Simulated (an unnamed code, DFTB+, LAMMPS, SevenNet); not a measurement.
## Ladder of methods for the lattice parameter c of α-quartz (SiO2)

Reference value: 5.405 Å (measured, 298 K, no zero-point or thermal correction; as tabulated in Sutter and Yavaş (2016), arXiv:1612.07049).

```tsv
level (code)	value (Å)	difference (%)
ionic model pedone2006 (rigid ions, LAMMPS)	5.433	+0.52
DFTB cp2k-nonscc-sid (DFTB+)	5.327	-1.44
SevenNet-0 (SevenNet)	5.513	+2.00
LDA (unnamed code)	5.365	-0.74
PBE (unnamed code)	5.510	+1.94
PBEsol (unnamed code)	5.441	+0.67
PBE-D3(BJ) (unnamed code)	5.423	+0.33
PBE-D4 (unnamed code)	5.424	+0.35
rVV10 (unnamed code)	5.434	+0.54
r²SCAN (unnamed code)	5.416	+0.20
HSE06 (unnamed code)	5.464	+1.09
Hartree–Fock (unnamed code)	5.488	+1.54
```

Leaving aside ionic model pedone2006, which can be fitted to such values or carry a doubt: The reference is not for a static lattice or low temperature, so close values are not ranked against it. Off by more than 1.75 % (a bound picked here): SevenNet-0 (+2.00 %), PBE (+1.94 %).

The reference has no zero-point or thermal correction, while the calculations are for a static lattice, so the differences are not the levels' errors alone. A static lattice is as a rule a little smaller than the measured one.  DFTB cp2k-nonscc-sid: this tight-binding set is not self-consistent in the charges. Cutoffs and k meshes differ between the levels. The unnamed code's density-functional and Hartree–Fock values are scalar-relativistic unless marked +SOC, with PAW data made under PBE.

Empirical potentials (ionic model pedone2006) are fitted to chosen data, which need not cover the solid at hand: agreement can be built in, and what lay outside the fit can be far off. Machine-learned potentials (SevenNet-0) are trained on DFT data, which may include these solids.

Differences are worked out from the printed values.

The unnamed code is a quantum-chemistry and plane-wave program.
